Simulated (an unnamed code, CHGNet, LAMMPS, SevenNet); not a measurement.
## fcc Sr, elastic constant C11

Reference value: 15 GPa (measured, temperature not stated, not corrected to a static lattice; as tabulated in Mehl and Papaconstantopoulos (1996), arXiv:mtrl-th/9602003).

```
level (code)                         value (GPa)  cell (Å³/atom)  difference (%)
-----------------------------------  -----------  --------------  --------------
Lennard-Jones kanhaiya2021 (LAMMPS)         40.2           54.89            +168
CHGNet 0.3.0                                17.3           54.86           +15.3
CHGNet-r²SCAN                               21.0           56.48             +40
SevenNet-0                                  17.8           54.90           +18.7
LDA (unnamed code)                                16.7           48.60           +11.3
PBE (unnamed code)                                14.7           54.78            -2.0
PBEsol (unnamed code)                             15.6           51.95            +4.0
r²SCAN (unnamed code)                             14.7           56.77            -2.0
HSE06 (unnamed code)                              15.7           57.26            +4.7
```

Lennard-Jones kanhaiya2021 was fitted to the density and (111) surface energy, not to elastic constants, and is far too stiff here (+168 %). For the other levels: The reference's temperature isn't stated, so close values are not ranked against it. Off by more than 25 %, or 35 % on the side where a correction would as a rule narrow the miss (bounds picked here): CHGNet-r²SCAN (+40 %).

The reference isn't brought to a static lattice, while the calculations are for one, so the differences are not the levels' errors alone. A static lattice is as a rule stiffer than a warm one, by over a tenth in soft solids.  HSE06: hybrids on metals are sensitive to the k mesh. Each level is taken at its own relaxed cell. Cutoffs and k meshes differ between the levels. The unnamed code's density-functional and Hartree–Fock values are scalar-relativistic unless marked +SOC, with PAW data made under PBE.

Empirical potentials (Lennard-Jones kanhaiya2021) are fitted to chosen data: where that held the value shown, agreement is built in, and what lay outside the fit can be far off. Machine-learned potentials (CHGNet 0.3.0, CHGNet-r²SCAN, SevenNet-0) are trained on DFT data: a solid inside that data is no test of them.

Differences are worked out from the printed values.

The unnamed code is a quantum-chemistry and plane-wave program.
